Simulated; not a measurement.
## InSb: computed property card

InSb:
```
InSb
1.0
    0.00000     3.22497     3.22497
    3.22497     0.00000     3.22497
    3.22497     3.22497     0.00000
In Sb
1 1
Direct
  0.00000   0.00000   0.00000
  0.75000   0.75000   0.75000
```

Space group F-43m (No. 216), zinc blende; conventional cell a = b = c = 6.450 Å, α = β = γ = 90.00°.

Method: LDA in a plane-wave PAW code. Structure relaxed to zero pressure with the same functional. Other levels are named where they apply.

**Cell and energy**

```json
{
  "volume_per_atom": "33.54 Å³",
  "density": "5.86 g/cm³",
  "Formation energy from the elements (no fitted shifts)": "-0.087 eV/atom"
}
```

**Electronic structure**

```json
{
 "electronic_character": "no gap, with almost no states at the Fermi level (zero-gap or semimetallic)",
 "Density of states at the Fermi level": "0.00 states/eV per atom (mean over ±0.08 eV)"
}
```

**Mechanics**

```json
{
  "Bulk modulus (Birch–Murnaghan fit)": "46.4 GPa",
  "Pressure derivative B′": "4.8",
  "Elastic constants (relaxed ions, GPa)": "C11 = 66.0, C12 = 36.6, C44 = 29.1",
  "mechanical_stability": "stable (all eigenvalues of C positive)",
  "hill_bulk_and_shear_moduli": "46.4 and 22.1 GPa",
  "Young's modulus": "57.3 GPa",
  "Poisson's ratio": "0.29",
  "debye_temperature_from_the_elastic_constants": "200 K"
}
```

**Phonons**

```json
{
 "highest_zone_centre_frequency": "178 cm⁻¹",
 "zone_centre_stability": "no imaginary mode at Γ"
}
```

Measured values beside these (the calculation is for a static lattice, so differences also hold thermal and zero-point effects unless the basis says static lattice):

| quantity | measured | LDA | basis and source |
|---|---|---|---|
| gap (eV) | 0.26 | 0.00 (no spin–orbit coupling) | E0, Γ; static lattice; as given in arXiv:2302.06325 |
| a (Å) | 6.468 | 6.450 | static lattice; 0 K; static lattice: zero-point anharmonic expansion removed; as given in Daniel Mejia-Rodriguez, S. B. Trickey, Physical review. B. (2018), arXiv:1807.09216 |
| B₀ (GPa) | 46.1 | 46.4 | static lattice; 0 K; 0 K value with the zero-point phonon effect removed; as given in Daniel Mejia-Rodriguez, S. B. Trickey, Physical review. B. (2018), arXiv:1807.09216 |
| G_Hill (GPa) | 22.1 | 22.1 | temperature not stated; as given in Cormac Toher, Corey Oses, Jose J. Plata et al., Physical Review Materials (2017), arXiv:1611.05714 |
| C11 (GPa) | 69.2 | 66.0 | 0 K or low temperature; as given in J. Buckeridge, T. D. Veal, C. R. A. Catlow et al., Physical review. B. (2019), arXiv:1907.13063 |
| C12 (GPa) | 37.9 | 36.6 | 0 K or low temperature; as given in J. Buckeridge, T. D. Veal, C. R. A. Catlow et al., Physical review. B. (2019), arXiv:1907.13063 |
| C44 (GPa) | 31.3 | 29.1 | 0 K or low temperature; as given in J. Buckeridge, T. D. Veal, C. R. A. Catlow et al., Physical review. B. (2019), arXiv:1907.13063 |
| ω_TO (cm⁻¹) | 180 | 178 | room temperature; as given in arXiv:1704.04770 |
| ΔH_f (eV/atom) | -0.16 | -0.09 | room temperature; 298 K; as given in Yubo Zhang, Daniil A. Kitchaev, Julia Yang et al., npj Computational Materials (2018), doi:10.1038/s41524-018-0065-z |

Symmetry was held in the LDA relaxation. As this level gives no gap, shear constants depend on the k-mesh and smearing (Fermi–Dirac, 0.1 eV here). As this level gives no gap, phonon frequencies hold no LO–TO term and depend on the k-mesh and smearing (Fermi–Dirac, 0.1 eV here). The references are the lowest solids computed at this level, not always the standard phases. Spin–orbit coupling is left out wherever it is not named.

Potentials: the earlier of the program's two PAW sets. The files were generated under PBE; for other functionals the program regenerates the frozen cores, and for LDA and PBEsol the local potential too.
